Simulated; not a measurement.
# Al₂H₂ (triplet): inputs that go wrong at distance Al1–H3 = 1.589 Å

5 inputs are run for Al₂H₂ (triplet) as typed; the log has to tell whether the result can be used and what must change.

Computed with an electronic-structure code, Gaussian basis. Level: the settings change from run to run.

17 further runs of the same task are left out: 15 that didn't finish, 2 set aside as unsound or not needed.

## 1. The geometry

The geometry derives from a PBE0/def2-TZVP stationary point (not a proven minimum). One bond is set to the value named and the two fragments are kept rigid.

4 atoms, charge 0, spin multiplicity 3.

Atoms are counted from 1 here; the program's logs count them from 0.

Bond lengths: Al1–Al2 2.545 Å, Al1–H3 1.589 Å, Al1–H4 1.589 Å. Angles: Al2–Al1–H3 116.8°, Al2–Al1–H4 116.8°, H3–Al1–H4 126.5°.

As a file:

```tsv
atom	x (Å)	y (Å)	z (Å)
Al1	0.00000	0.00000	-1.20096
Al2	0.00000	0.00000	1.34414
H3	0.00000	1.41840	-1.91646
H4	0.00000	-1.41840	-1.91646
```

## 2. Try 1

in.yaml reads:

```yaml
crystal:
  periodic: [false, false, false]
  atoms:
    - {symbol: Al, position_ang: [0.000000, 0.000000, -1.200958]}
    - {symbol: Al, position_ang: [0.000000, 0.000000, 1.344142]}
    - {symbol: H, position_ang: [0.000000, 1.418400, -1.916458]}
    - {symbol: H, position_ang: [0.000000, -1.418400, -1.916458]}
basis:
  gaussian: {orbitals: 6-31G}
magnetization: {spin_polarized: false, initial_magnetization: 2}
correlation: {method: sc_nevpt2, electrons: outside_noble_gas, active_space: {window: {electrons: 8, orbitals: 5}}}
accuracy: high
scf: {lower_state_search: light}
output: {forces: true}
```

Run with:

```console
$ dft run in.yaml --threads 1 --pin off --events-out ev --progress --plain --max-ram 2393MiB
```

Standard output:

```text
Functional definition: HF
  name "HF"
  cite "Fock, Z. Phys. 61, 126 (1930) doi:10.1007/BF01340294"
  parent pbe
  exchange = exact_x
  correlation = 0
661 factors; integrals over basis functions are off by at most 3.4e-9 eV
mean field evaluation 1: about -13193.1245 eV, gradient 6.9e0 eV
mean field evaluation 2: about -13193.1330 eV, gradient 6.9e0 eV
mean field evaluation 4: about -13193.9704 eV, gradient 1.2e0 eV
mean field evaluation 8: about -13194.1038 eV, gradient 1.5e-1 eV
mean field evaluation 16: about -13194.1044 eV, gradient 1.6e-8 eV
mean field evaluation 32: about -13193.6585 eV, gradient 2.9e-1 eV
mean field -13194.10444298 eV, -484.8743949944 hartree, gradient 1.6e-8 eV, S^2 2.000000; 6 other end points of the search recorded, 0 dependent functions left out
reference -13194.10444298 eV, -484.8743949944 hartree; 15, 13 occupied and 15, 17 virtual orbitals, 661 factors
state -13194.10444298 eV, -484.8743949944 hartree
state -13194.10444298 eV, -484.8743949944 hartree; corrected -13195.34081741 eV, -484.9198309165 hartree
the calculation of the forces begins
Error: an active orbital is full or empty, and SC-NEVPT2 has no forces then: leave it out of the active space
```

Run time: 0.75 s. Hardware: 1 thread of Intel Xeon 6975P-C, shared host.

What is wrong: The run stopped with an error. It says: «an active orbital is full or empty, and SC-NEVPT2 has no forces then: leave it out of the active space». Cure: drop the forces, or choose an active space whose orbitals are all partly filled.

## 3. Try 2

in.yaml reads:

```yaml
crystal:
  periodic: [false, false, false]
  atoms:
    - {symbol: Al, position_ang: [0.000000, 0.000000, -1.200958]}
    - {symbol: Al, position_ang: [0.000000, 0.000000, 1.344142]}
    - {symbol: H, position_ang: [0.000000, 1.418400, -1.916458]}
    - {symbol: H, position_ang: [0.000000, -1.418400, -1.916458]}
basis:
  gaussian: {orbitals: STO-3G}
magnetization: {spin_polarized: false, initial_magnetization: 2}
correlation: {active_space: {window: {electrons: 4, orbitals: 4}, places: [1, 2]}}
```

The command is unchanged.

Standard output:

```text
Error: invalid value for `correlation.active_space`: name one of window, places and ras
```

Run time: 0.03 s. Hardware: 1 thread of Intel Xeon 6975P-C, shared host.

**Diagnosis.** The run was refused. The active space is defined twice. Fix: keep one definition.

## 4. Try 3

in.yaml reads:

```yaml
crystal:
  periodic: [false, false, false]
  atoms:
    - {symbol: Al, position_ang: [0.000000, 0.000000, -1.200958]}
    - {symbol: Al, position_ang: [0.000000, 0.000000, 1.344142]}
    - {symbol: H, position_ang: [0.000000, 1.418400, -1.916458]}
    - {symbol: H, position_ang: [0.000000, -1.418400, -1.916458]}
basis:
  gaussian: {orbitals: 6-31G}
magnetization: {spin_polarized: false, initial_magnetization: 2}
hamiltonian: {xc: pbe0}
correlation: {method: sc_nevpt2, electrons: all, active_space: {window: {electrons: 4, orbitals: 4}}}
```

Launched as before.

Standard output:

```text
Error: invalid value for `correlation.active_space`: it starts from restricted Hartree–Fock orbitals; set hamiltonian.xc: hf without magnetization.spin_polarized
```

It took 0.03 s on 1 thread of Intel Xeon 6975P-C, shared host.

**Diagnosis.** The run was refused. An active space is asked on a functional's orbitals. Fix: start from Hartree-Fock.

## 5. Try 4

in.yaml reads:

```yaml
crystal:
  periodic: [false, false, false]
  atoms:
    - {symbol: Al, position_ang: [0.000000, 0.000000, -1.200958]}
    - {symbol: Al, position_ang: [0.000000, 0.000000, 1.344142]}
    - {symbol: H, position_ang: [0.000000, 1.418400, -1.916458]}
    - {symbol: H, position_ang: [0.000000, -1.418400, -1.916458]}
basis:
  gaussian: {orbitals: def2-TZVPP}
magnetization: {spin_polarized: false, initial_magnetization: 2}
correlation: {method: ccsdtq, electrons: all}
accuracy: high
scf: {lower_state_search: light}
```

Same command.

Standard output:

```text
Functional definition: HF
  name "HF"
  cite "Fock, Z. Phys. 61, 126 (1930) doi:10.1007/BF01340294"
  parent pbe
  exchange = exact_x
  correlation = 0
1710 factors; integrals over basis functions are off by at most 3.6e-9 eV
mean field evaluation 1: about -13194.6748 eV, gradient 9.0e0 eV
mean field evaluation 2: about -13194.6761 eV, gradient 9.0e0 eV
mean field evaluation 4: about -13195.8251 eV, gradient 1.6e0 eV
mean field evaluation 8: about -13195.8712 eV, gradient 4.2e-1 eV
mean field evaluation 16: about -13195.9008 eV, gradient 1.1e-8 eV
mean field evaluation 32: about -13195.4187 eV, gradient 5.2e-1 eV
mean field evaluation 64: about -13195.4205 eV, gradient 1.2e-2 eV
mean field evaluation 96: about -13193.9154 eV, gradient 2.1e-2 eV
mean field evaluation 128: about -13192.3269 eV, gradient 2.3e-3 eV
mean field evaluation 160: about -13193.9154 eV, gradient 8.5e-4 eV
mean field evaluation 192: about -13195.4204 eV, gradient 7.1e-2 eV
mean field evaluation 224: about -13193.0716 eV, gradient 6.0e-4 eV
mean field evaluation 256: about -13191.5780 eV, gradient 8.6e-1 eV
mean field -13195.90079607 eV, -484.9404097527 hartree, gradient 1.5e-8 eV, S^2 2.000000; 8 other end points of the search recorded, 0 dependent functions left out
mean field evaluation 288: about -13195.9888 eV, gradient 4.0e-1 eV
mean field evaluation 320: about -13195.8022 eV, gradient 3.4e0 eV
determinant -13195.90079607 eV, -484.9404097527 hartree, with singles and doubles -13208.60996102 eV, -485.4074629502 hartree
determinant -13195.42050624 eV, -484.9227594272 hartree, with singles and doubles -13207.94944652 eV, -485.3831894899 hartree
determinant -13193.91544709 eV, -484.8674495235 hartree, with singles and doubles -13206.83818089 eV, -485.3423512313 hartree
determinant -13193.07160203 eV, -484.8364387893 hartree, with singles and doubles -13206.07973113 eV, -485.3144787168 hartree
reference -13195.90079607 eV, -484.9404097527 hartree; 15, 13 occupied and 97, 99 virtual orbitals, 1710 factors
Error: with its amplitudes the run needs 7783.42 GiB of memory by its plan, which may be too low or too high, and 2.33 GiB are given
refused for memory
```

It took 35 s on 1 thread of Intel Xeon 6975P-C, shared host; peak memory 0.59 GiB.

**Diagnosis.** The run was refused for memory. The method is too large for the memory allowed. To mend it, freeze cores, shrink the basis or take a lower level.

## 6. Try 5

in.yaml reads:

```yaml
crystal:
  periodic: [false, false, false]
  atoms:
    - {symbol: Al, position_ang: [0.000000, 0.000000, -1.200958]}
    - {symbol: Al, position_ang: [0.000000, 0.000000, 1.344142]}
    - {symbol: H, position_ang: [0.000000, 1.418400, -1.916458]}
    - {symbol: H, position_ang: [0.000000, -1.418400, -1.916458]}
basis:
  gaussian: {orbitals: def2-TZVPP}
magnetization: {spin_polarized: false, initial_magnetization: 2}
correlation: {method: ccsdtq, electrons: all}
output: {forces: true}
```

Launched as before.

Standard output:

```text
Functional definition: HF
  name "HF"
  cite "Fock, Z. Phys. 61, 126 (1930) doi:10.1007/BF01340294"
  parent pbe
  exchange = exact_x
  correlation = 0
1332 factors; integrals over basis functions are off by at most 2.3e-7 eV
mean field evaluation 1: about -13194.6737 eV, gradient 9.0e0 eV
mean field evaluation 2: about -13194.6762 eV, gradient 9.0e0 eV
mean field evaluation 4: about -13195.8249 eV, gradient 1.6e0 eV
mean field evaluation 8: about -13195.8813 eV, gradient 3.3e-1 eV
mean field evaluation 16: about -13195.9008 eV, gradient 3.1e-6 eV
mean field evaluation 32: about -13195.9008 eV, gradient 1.1e-3 eV
mean field evaluation 64: about -13194.4013 eV, gradient 6.6e0 eV
mean field evaluation 96: about -13195.4205 eV, gradient 9.9e-4 eV
mean field evaluation 128: about -13192.3044 eV, gradient 1.2e0 eV
mean field evaluation 160: about -13193.9154 eV, gradient 2.2e-3 eV
mean field evaluation 192: about -13192.3269 eV, gradient 5.4e-4 eV
mean field evaluation 224: about -13193.0716 eV, gradient 1.7e-3 eV
mean field evaluation 256: about -13191.5954 eV, gradient 1.3e-1 eV
mean field -13195.90079603 eV, -484.9404097514 hartree, gradient 3.1e-6 eV, S^2 2.000000; 11 other end points of the search recorded, 0 dependent functions left out
mean field evaluation 288: about -13196.0121 eV, gradient 4.2e-4 eV
mean field evaluation 320: about -13195.4982 eV, gradient 3.7e-2 eV
determinant -13195.90079603 eV, -484.9404097514 hartree, with singles and doubles -13208.60996133 eV, -485.4074629617 hartree
determinant -13195.42050621 eV, -484.9227594259 hartree, with singles and doubles -13207.94944656 eV, -485.3831894915 hartree
determinant -13193.91544706 eV, -484.8674495222 hartree, with singles and doubles -13206.83818066 eV, -485.3423512227 hartree
determinant -13193.07160199 eV, -484.8364387879 hartree, with singles and doubles -13206.07973158 eV, -485.3144787333 hartree
reference -13195.90079603 eV, -484.9404097514 hartree; 15, 13 occupied and 97, 99 virtual orbitals, 1332 factors
```

Run time: 99 s. Hardware: 1 thread of Intel Xeon 6975P-C, shared host.

**Diagnosis.** The run was cut at its time limit. The job is too large for the time given. Cure: a smaller basis or space, or a lower level; a longer limit helps only where the log shows it near its end.

## 7. Summary

```tsv
try	level	ended	cause	time
1	NEVPT2(8,5)/6-31G	stopped by an error	an active orbital is full or empty, and SC-NEVPT2 has no forces then: leave it out of the active space	0.75 s
2	CASSCF(4,4)/STO-3G	refused	the active space is defined twice	0.03 s
3	NEVPT2(4,4)/6-31G	refused	an active space is asked on a functional's orbitals	0.03 s
4	CCSDTQ on ROHF/def2-TZVPP	out of memory	the method is too large for the memory allowed	35 s
5	CCSDTQ on ROHF/def2-TZVPP	cut at its time limit	the job is too large for the time given	99 s
```

1 stopped by an error, 2 refused, 1 out of memory, 1 cut at its time limit.
